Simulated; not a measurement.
# AlH4+ (singlet): wave-function methods side by side at distance H2–H3 = 2.596 Å, cc-pVDZ

Aim: climb from Hartree-Fock through coupled cluster and multireference methods for AlH4+ (singlet) at one geometry and basis, and see what each rung misses.

Method: cc-pVDZ, core rule «outside noble gas», up to 5 orbitals frozen; program: unnamed code, Gaussian basis.

Plan: UHF; CCSD(T) on RHF; CCSD(T) on UHF; BCCD(T) on RHF; CISD; CCSDT(Q) on RHF; CCSDT(Q) on UHF; CASSCF and MRCISD+Q, 2 electrons in 2 orbitals; CASSCF and NEVPT2, 2 electrons in 2 orbitals; Full CI.

52 further runs of the same task are left out: 33 for a known fault of the program, 1 for a mislabelled method, 13 that didn't finish, 5 set aside as unsound or not needed.

## 1. The geometry

The geometry derives from a PBE0/def2-TZVP stationary point (not a proven minimum). One bond is set to the value named and the two fragments are kept rigid.

5 atoms, charge 1, spin multiplicity 1.

Atoms are counted from 1 here; the program's logs count them from 0.

Bond lengths: Al1–H4 1.552 Å, Al1–H5 1.552 Å. Angles: H4–Al1–H5 164.0°.

In the tables R marks a restricted determinant and U an unrestricted one; 'pair' is the active space of 2 electrons in 2 orbitals; energies count from the table's Hartree-Fock row.

## 2. UHF

File in.yaml:

```yaml
crystal:
  periodic: [false, false, false]
  atoms:
    - {symbol: Al, position_ang: [0.000000, -0.059359, -0.118619]}
    - {symbol: H, position_ang: [0.000001, -0.444152, 1.922431]}
    - {symbol: H, position_ang: [-0.000001, 2.151848, 1.922431]}
    - {symbol: H, position_ang: [-0.000001, 1.477576, -0.334770]}
    - {symbol: H, position_ang: [0.000001, -1.596294, -0.334771]}
basis:
  gaussian: {orbitals: cc-pVDZ}
total_charge: 1
magnetization: {spin_polarized: true, initial_magnetization: 0}
hamiltonian: {xc: hf}
output: {orbitals: {seedname: orbitals}}
```

Started as:

```console
$ dft run in.yaml --threads 1 --pin off --events-out ev --progress --plain --max-ram 2393MiB
```

What it wrote:

```text
Functional definition: HF
  name "HF"
  cite "Fock, Z. Phys. 61, 126 (1930) doi:10.1007/BF01340294"
  parent pbe
  exchange = exact_x
  correlation = 0
352 factors; integrals over basis functions are off by at most 1.5e-3 eV
mean field evaluation 1: about -6629.4839 eV, gradient 7.0e0 eV
mean field evaluation 2: about -6629.4846 eV, gradient 7.0e0 eV
mean field evaluation 4: about -6630.6508 eV, gradient 8.4e-1 eV
mean field evaluation 8: about -6630.6708 eV, gradient 2.6e-3 eV
mean field evaluation 16: about -6633.5468 eV, gradient 7.7e-2 eV
mean field evaluation 32: about -6632.8272 eV, gradient 5.0e0 eV
mean field -6633.54696386 eV, -243.7783545421 hartree, gradient 1.4e-5 eV, S^2 0.981464; 2 other end points of the search recorded, 0 dependent functions left out
reference -6633.54696386 eV, -243.7783545421 hartree; 8, 8 occupied and 30, 30 virtual orbitals, 352 factors
Total energy: -6633.54696386 eV, -243.7783545421 hartree
```

Run time: 0.27 s. Hardware: 1 thread of Arm Neoverse V1, shared host.

From the report: ⟨S²⟩ of the determinant 0.981 (pure singlet: 0.00). The determinant is far from a pure spin state, so its energy mixes those of several spin states (harmless only where they are near-degenerate, as at dissociation).

The unrestricted solution breaks the spin symmetry, so the restricted determinant is unstable here.

## 3. CCSD(T) on RHF

in.yaml: that of step 2 with these lines changed.

```diff
@@ -11,4 +11,3 @@
 total_charge: 1
-magnetization: {spin_polarized: true, initial_magnetization: 0}
-hamiltonian: {xc: hf}
-output: {orbitals: {seedname: orbitals}}
+magnetization: {spin_polarized: false}
+correlation: {method: ccsd_t, electrons: outside_noble_gas}
```

Launched as before.

What it wrote:

```text
Functional definition: HF
  name "HF"
  cite "Fock, Z. Phys. 61, 126 (1930) doi:10.1007/BF01340294"
  parent pbe
  exchange = exact_x
  correlation = 0
352 factors; integrals over basis functions are off by at most 1.5e-3 eV
mean field evaluation 1: about -6629.4839 eV, gradient 1.0e1 eV
mean field evaluation 2: about -6629.4846 eV, gradient 9.9e0 eV
mean field evaluation 4: about -6630.6508 eV, gradient 1.2e0 eV
mean field evaluation 8: about -6630.6708 eV, gradient 7.9e-4 eV
mean field evaluation 16: about -6630.6704 eV, gradient 1.1e-1 eV
mean field evaluation 32: about -6628.1183 eV, gradient 1.6e1 eV
mean field evaluation 64: about -6628.4885 eV, gradient 1.7e0 eV
mean field evaluation 96: about -6627.6493 eV, gradient 1.0e1 eV
mean field -6630.67084240 eV, -243.6726590282 hartree, gradient 2.1e-6 eV, S^2 0.000000; 1 other end points of the search recorded, 0 dependent functions left out; unrestricted orbitals would lower it
unrestricted determinant -6633.54696386 eV, -243.7783545421 hartree, S^2 0.9815
5 core orbitals not correlated: weight in the atoms' cores, before any rotation towards them, 1.000 or more for the frozen orbitals, at most 0.000 for the correlated occupied ones
reference -6630.67084240 eV, -243.6726590282 hartree; 3, 3 occupied and 30, 30 virtual orbitals, 352 factors
second order -3.03656361 eV of doubles, -0.00000000 eV of singles
cycle   1  -3.37143652 eV  change   -8.3e-1 eV  update   1.5e-1
cycle   2  -3.81548216 eV  change   -4.4e-1 eV  update   1.1e-1
cycle   3  -4.07267860 eV  change   -2.6e-1 eV  update   9.4e-2
cycle   4  -4.25851052 eV  change   -1.9e-1 eV  update   7.7e-2
cycle   5  -4.39346787 eV  change   -1.3e-1 eV  update   6.3e-2
cycle   6  -4.49743027 eV  change   -1.0e-1 eV  update   5.1e-2
cycle   7  -4.86790994 eV  change   -3.7e-1 eV  update   4.1e-2
cycle   8  -4.83882639 eV  change    2.9e-2 eV  update   9.9e-3
cycle   9  -4.81214970 eV  change    2.7e-2 eV  update   4.9e-3
cycle  10  -4.82781702 eV  change   -1.6e-2 eV  update   9.0e-3
cycle  11  -4.84006909 eV  change   -1.2e-2 eV  update   4.9e-3
cycle  12  -4.84483855 eV  change   -4.8e-3 eV  update   6.3e-4
cycle  13  -4.84160780 eV  change    3.2e-3 eV  update   1.0e-3
cycle  14  -4.84230212 eV  change   -6.9e-4 eV  update   1.4e-4
cycle  15  -4.84199052 eV  change    3.1e-4 eV  update   1.0e-4
cycle  16  -4.84198726 eV  change    3.3e-6 eV  update   1.4e-5
cycle  17  -4.84199126 eV  change   -4.0e-6 eV  update   5.9e-6
cycle  18  -4.84199059 eV  change    6.7e-7 eV  update   2.0e-6
cycle  19  -4.84198806 eV  change    2.5e-6 eV  update   9.1e-7
cycle  20  -4.84198473 eV  change    3.3e-6 eV  update   5.9e-7
perturbative correction -0.19828476 eV, -0.0072868305 hartree
WARN: these amplitudes may be one of several solutions (largest doubles amplitude 0.68, level shift 2.93 eV)
Total energy: -6635.71111190 eV, -243.8578855156 hartree
```

It took 0.69 s on 1 thread of Arm Neoverse V1, shared host.

From the report: correlation -5.0403 eV; T1 0.126; largest double amplitude 0.68. The report flags that the cluster equations may have other roots.

## 4. CCSD(T) on UHF

in.yaml: that of step 3 with these lines changed.

```diff
@@ -11,3 +11,3 @@
 total_charge: 1
-magnetization: {spin_polarized: false}
+magnetization: {spin_polarized: true, initial_magnetization: 0}
 correlation: {method: ccsd_t, electrons: outside_noble_gas}
```

Launched as before.

What it wrote:

```text
Functional definition: HF
  name "HF"
  cite "Fock, Z. Phys. 61, 126 (1930) doi:10.1007/BF01340294"
  parent pbe
  exchange = exact_x
  correlation = 0
352 factors; integrals over basis functions are off by at most 1.5e-3 eV
mean field evaluation 1: about -6629.4839 eV, gradient 7.0e0 eV
mean field evaluation 2: about -6629.4846 eV, gradient 7.0e0 eV
mean field evaluation 4: about -6630.6508 eV, gradient 8.4e-1 eV
mean field evaluation 8: about -6630.6708 eV, gradient 2.6e-3 eV
mean field evaluation 16: about -6633.5468 eV, gradient 7.7e-2 eV
mean field evaluation 32: about -6630.6504 eV, gradient 8.4e-1 eV
mean field evaluation 64: about -6633.5469 eV, gradient 1.8e-2 eV
mean field evaluation 96: about -6629.8979 eV, gradient 4.5e-3 eV
mean field -6633.54696386 eV, -243.7783545421 hartree, gradient 1.8e-6 eV, S^2 0.981464; 5 other end points of the search recorded, 0 dependent functions left out
determinant -6633.54696386 eV, -243.7783545421 hartree, with singles and doubles -6635.53687956 eV, -243.8514825952 hartree
determinant -6630.67084240 eV, -243.6726590282 hartree, with singles and doubles -6635.11719911 eV, -243.8360596234 hartree
5 core orbitals not correlated: weight in the atoms' cores, before any rotation towards them, 1.000 or more for the frozen orbitals, at most 0.000 for the correlated occupied ones
reference -6633.54696386 eV, -243.7783545421 hartree; 3, 3 occupied and 30, 30 virtual orbitals, 352 factors
second order -1.45921964 eV of doubles, -0.00000000 eV of singles
cycle   1  -1.97045937 eV  change   -9.2e-2 eV  update   1.5e-2
cycle   2  -1.97444081 eV  change   -4.0e-3 eV  update   6.1e-3
cycle   3  -1.97819364 eV  change   -3.8e-3 eV  update   3.7e-3
cycle   4  -1.98030872 eV  change   -2.1e-3 eV  update   3.0e-3
cycle   5  -1.98185260 eV  change   -1.5e-3 eV  update   2.7e-3
cycle   6  -1.98316633 eV  change   -1.3e-3 eV  update   2.5e-3
cycle   7  -1.98523463 eV  change   -2.1e-3 eV  update   2.4e-3
cycle   8  -1.99070118 eV  change   -5.5e-3 eV  update   2.2e-3
cycle   9  -1.99920345 eV  change   -8.5e-3 eV  update   1.7e-3
cycle  10  -2.00390122 eV  change   -4.7e-3 eV  update   9.7e-4
cycle  11  -2.00521526 eV  change   -1.3e-3 eV  update   4.6e-4
cycle  12  -2.00563249 eV  change   -4.2e-4 eV  update   2.1e-4
cycle  13  -2.00570039 eV  change   -6.8e-5 eV  update   8.6e-5
cycle  14  -2.00573021 eV  change   -3.0e-5 eV  update   3.8e-5
cycle  15  -2.00574158 eV  change   -1.1e-5 eV  update   2.1e-5
cycle  16  -2.00574302 eV  change   -1.4e-6 eV  update   1.2e-5
cycle  17  -2.00574529 eV  change   -2.3e-6 eV  update   6.2e-6
perturbative correction -0.03536470 eV, -0.0012996286 hartree
Total energy: -6635.58807384 eV, -243.8533639506 hartree
```

It took 1 s on 1 thread of Arm Neoverse V1, shared host.

From the report: ⟨S²⟩ of the determinant 0.981 (pure singlet: 0.00); correlation -2.0411 eV; T1 0.032; largest double amplitude 0.12. The determinant is far from a pure spin state, so its energy mixes those of several spin states (harmless only where they are near-degenerate, as at dissociation).

## 5. BCCD(T) on RHF

in.yaml: that of step 4 with these lines changed.

```diff
@@ -11,3 +11,3 @@
 total_charge: 1
-magnetization: {spin_polarized: true, initial_magnetization: 0}
-correlation: {method: ccsd_t, electrons: outside_noble_gas}
+magnetization: {spin_polarized: false}
+correlation: {method: bccd_t, electrons: outside_noble_gas}
```

Same command.

What it wrote:

```text
Functional definition: HF
  name "HF"
  cite "Fock, Z. Phys. 61, 126 (1930) doi:10.1007/BF01340294"
  parent pbe
  exchange = exact_x
  correlation = 0
352 factors; integrals over basis functions are off by at most 1.5e-3 eV
mean field evaluation 1: about -6629.4839 eV, gradient 1.0e1 eV
mean field evaluation 2: about -6629.4846 eV, gradient 9.9e0 eV
mean field evaluation 4: about -6630.6508 eV, gradient 1.2e0 eV
mean field evaluation 8: about -6630.6708 eV, gradient 7.9e-4 eV
mean field evaluation 16: about -6630.6704 eV, gradient 1.1e-1 eV
mean field evaluation 32: about -6628.1183 eV, gradient 1.6e1 eV
mean field evaluation 64: about -6628.4885 eV, gradient 1.7e0 eV
mean field evaluation 96: about -6627.6493 eV, gradient 1.0e1 eV
mean field -6630.67084240 eV, -243.6726590282 hartree, gradient 2.1e-6 eV, S^2 0.000000; 1 other end points of the search recorded, 0 dependent functions left out; unrestricted orbitals would lower it
unrestricted determinant -6633.54696386 eV, -243.7783545421 hartree, S^2 0.9815
5 core orbitals not correlated: weight in the atoms' cores, before any rotation towards them, 1.000 or more for the frozen orbitals, at most 0.000 for the correlated occupied ones
reference -6630.67084240 eV, -243.6726590282 hartree; 3, 3 occupied and 30, 30 virtual orbitals, 352 factors
second order -3.03656361 eV of doubles, -0.00000000 eV of singles
cycle   1  -3.43749545 eV  change   -8.9e-1 eV  update   1.5e-1
cycle   2  -3.94674410 eV  change   -5.1e-1 eV  update   1.0e-1
cycle   3  -4.21384822 eV  change   -2.7e-1 eV  update   8.1e-2
cycle   4  -4.42265261 eV  change   -2.1e-1 eV  update   6.0e-2
cycle   5  -4.73978235 eV  change   -3.2e-1 eV  update   4.7e-2
cycle   6  -4.89081806 eV  change   -1.5e-1 eV  update   2.6e-2
cycle   7  -4.79979849 eV  change    9.1e-2 eV  update   9.2e-3
cycle   8  -4.82426704 eV  change   -2.4e-2 eV  update   1.1e-2
cycle   9  -4.85809496 eV  change   -3.4e-2 eV  update   7.0e-3
cycle  10  -4.86129326 eV  change   -3.2e-3 eV  update   1.4e-3
cycle  11  -4.85875125 eV  change    2.5e-3 eV  update   6.2e-4
cycle  12  -4.86029093 eV  change   -1.5e-3 eV  update   3.4e-4
cycle  13  -4.85938253 eV  change    9.1e-4 eV  update   1.6e-4
cycle  14  -4.85962483 eV  change   -2.4e-4 eV  update   6.5e-5
cycle  15  -4.85963018 eV  change   -5.3e-6 eV  update   2.1e-5
cycle  16  -4.85962507 eV  change    5.1e-6 eV  update   6.3e-6
cycle  17  -4.85962747 eV  change   -2.4e-6 eV  update   2.1e-6
cycle  18  -4.85962264 eV  change    4.8e-6 eV  update   1.3e-6
cycle  19  -4.85961908 eV  change    3.6e-6 eV  update   9.1e-7
perturbative correction -0.11262846 eV, -0.0041390194 hartree
WARN: these amplitudes may be one of several solutions (largest doubles amplitude 0.63, level shift 2.93 eV)
Total energy: -6635.64308994 eV, -243.8553857548 hartree
```

It took 0.87 s on 1 thread of Arm Neoverse V1, shared host.

From the report: correlation -4.9722 eV; largest double amplitude 0.63. The report flags that the cluster equations may have other roots.

## 6. CISD

in.yaml: that of step 5 with these lines changed.

```diff
@@ -11,3 +11,2 @@
 total_charge: 1
-magnetization: {spin_polarized: false}
-correlation: {method: bccd_t, electrons: outside_noble_gas}
+correlation: {active_space: {ras: {orbitals: [3, 0, 30], electrons: 6, max_holes: 2, max_particles: 2}, fixed_orbitals: true}}
```

Same command.

What it wrote:

```text
Functional definition: HF
  name "HF"
  cite "Fock, Z. Phys. 61, 126 (1930) doi:10.1007/BF01340294"
  parent pbe
  exchange = exact_x
  correlation = 0
352 factors; integrals over basis functions are off by at most 1.5e-3 eV
mean field evaluation 1: about -6629.4839 eV, gradient 1.0e1 eV
mean field evaluation 2: about -6629.4846 eV, gradient 9.9e0 eV
mean field evaluation 4: about -6630.6508 eV, gradient 1.2e0 eV
mean field evaluation 8: about -6630.6708 eV, gradient 7.9e-4 eV
mean field evaluation 16: about -6629.6417 eV, gradient 5.9e0 eV
mean field -6630.67084240 eV, -243.6726590282 hartree, gradient 2.1e-6 eV, S^2 0.000000; 1 other end points of the search recorded, 0 dependent functions left out
reference -6630.67084240 eV, -243.6726590282 hartree; 8, 8 occupied and 30, 30 virtual orbitals, 352 factors
state -6634.87550321 eV, -243.8271774627 hartree
Total energy: -6634.87550321 eV, -243.8271774627 hartree
```

It took 0.54 s on 1 thread of Arm Neoverse V1, shared host.

From the report: 6,619 determinants.

## 7. CCSDT(Q) on RHF

in.yaml: that of step 6 with these lines changed.

```diff
@@ -11,2 +11,3 @@
 total_charge: 1
-correlation: {active_space: {ras: {orbitals: [3, 0, 30], electrons: 6, max_holes: 2, max_particles: 2}, fixed_orbitals: true}}
+magnetization: {spin_polarized: false}
+correlation: {method: ccsdt_q, electrons: outside_noble_gas}
```

Launched as before.

What it wrote:

```text
Functional definition: HF
  name "HF"
  cite "Fock, Z. Phys. 61, 126 (1930) doi:10.1007/BF01340294"
  parent pbe
  exchange = exact_x
  correlation = 0
708 factors; integrals over basis functions are off by at most 2.6e-7 eV
mean field evaluation 1: about -6629.4839 eV, gradient 1.0e1 eV
mean field evaluation 2: about -6629.4846 eV, gradient 9.9e0 eV
mean field evaluation 4: about -6630.6508 eV, gradient 1.2e0 eV
mean field evaluation 8: about -6630.6709 eV, gradient 7.9e-4 eV
mean field evaluation 16: about -6630.6704 eV, gradient 1.1e-1 eV
mean field evaluation 32: about -6628.1179 eV, gradient 1.6e1 eV
mean field evaluation 64: about -6628.4886 eV, gradient 1.7e0 eV
mean field evaluation 96: about -6627.6493 eV, gradient 1.0e1 eV
mean field -6630.67087305 eV, -243.6726601546 hartree, gradient 2.2e-6 eV, S^2 0.000000; 1 other end points of the search recorded, 0 dependent functions left out; unrestricted orbitals would lower it
unrestricted determinant -6633.54700862 eV, -243.7783561871 hartree, S^2 0.9815
5 core orbitals not correlated: weight in the atoms' cores, before any rotation towards them, 1.000 or more for the frozen orbitals, at most 0.000 for the correlated occupied ones
reference -6630.67087305 eV, -243.6726601546 hartree; 3, 3 occupied and 30, 30 virtual orbitals, 708 factors
second order -3.03662934 eV of doubles, -0.00000000 eV of singles
cycle   1  -3.37144961 eV  change   -8.3e-1 eV  update   1.5e-1
cycle   2  -3.84818741 eV  change   -4.8e-1 eV  update   1.1e-1
cycle   3  -4.12986779 eV  change   -2.8e-1 eV  update   9.7e-2
cycle   4  -4.33652758 eV  change   -2.1e-1 eV  update   8.0e-2
cycle   5  -4.48496342 eV  change   -1.5e-1 eV  update   6.6e-2
cycle   6  -4.59914660 eV  change   -1.1e-1 eV  update   5.4e-2
cycle   7  -5.01236635 eV  change   -4.1e-1 eV  update   4.4e-2
cycle   8  -4.98169178 eV  change    3.1e-2 eV  update   1.3e-2
cycle   9  -4.93585861 eV  change    4.6e-2 eV  update   7.2e-3
cycle  10  -4.95984859 eV  change   -2.4e-2 eV  update   1.2e-2
cycle  11  -4.97004997 eV  change   -1.0e-2 eV  update   6.0e-3
cycle  12  -4.98180845 eV  change   -1.2e-2 eV  update   1.9e-3
cycle  13  -4.97285112 eV  change    9.0e-3 eV  update   1.9e-3
cycle  14  -4.97650136 eV  change   -3.7e-3 eV  update   1.1e-3
cycle  15  -4.97654622 eV  change   -4.5e-5 eV  update   1.3e-4
cycle  16  -4.97644314 eV  change    1.0e-4 eV  update   5.5e-5
cycle  17  -4.97643612 eV  change    7.0e-6 eV  update   2.7e-5
cycle  18  -4.97644727 eV  change   -1.1e-5 eV  update   1.1e-5
cycle  19  -4.97645105 eV  change   -3.8e-6 eV  update   4.5e-6
cycle  20  -4.97645109 eV  change   -3.7e-8 eV  update   2.1e-6
cycle  21  -4.97645011 eV  change    9.7e-7 eV  update   9.5e-7
cycle  22  -4.97644759 eV  change    2.5e-6 eV  update   4.9e-7
cycle  23  -4.97644856 eV  change   -9.7e-7 eV  update   3.5e-7
cycle  24  -4.97644821 eV  change    3.5e-7 eV  update   1.4e-7
cycle  25  -4.97644848 eV  change   -2.7e-7 eV  update   1.2e-7
cycle  26  -4.97644842 eV  change    5.7e-8 eV  update   7.4e-8
cycle  27  -4.97644866 eV  change   -2.4e-7 eV  update   7.3e-8
cycle  28  -4.97644872 eV  change   -5.6e-8 eV  update   3.8e-8
perturbative correction -0.00703697 eV, -0.0002586038 hartree
WARN: these amplitudes may be one of several solutions (largest doubles amplitude 0.72, level shift 2.93 eV)
Total energy: -6635.65435874 eV, -243.8557998757 hartree
```

It took 3.6 s on 1 thread of Arm Neoverse V1, shared host.

From the report: correlation -4.9835 eV; T1 0.131; largest double amplitude 0.72. The report flags that the cluster equations may have other roots.

(Part 1 of 2 ends here.)
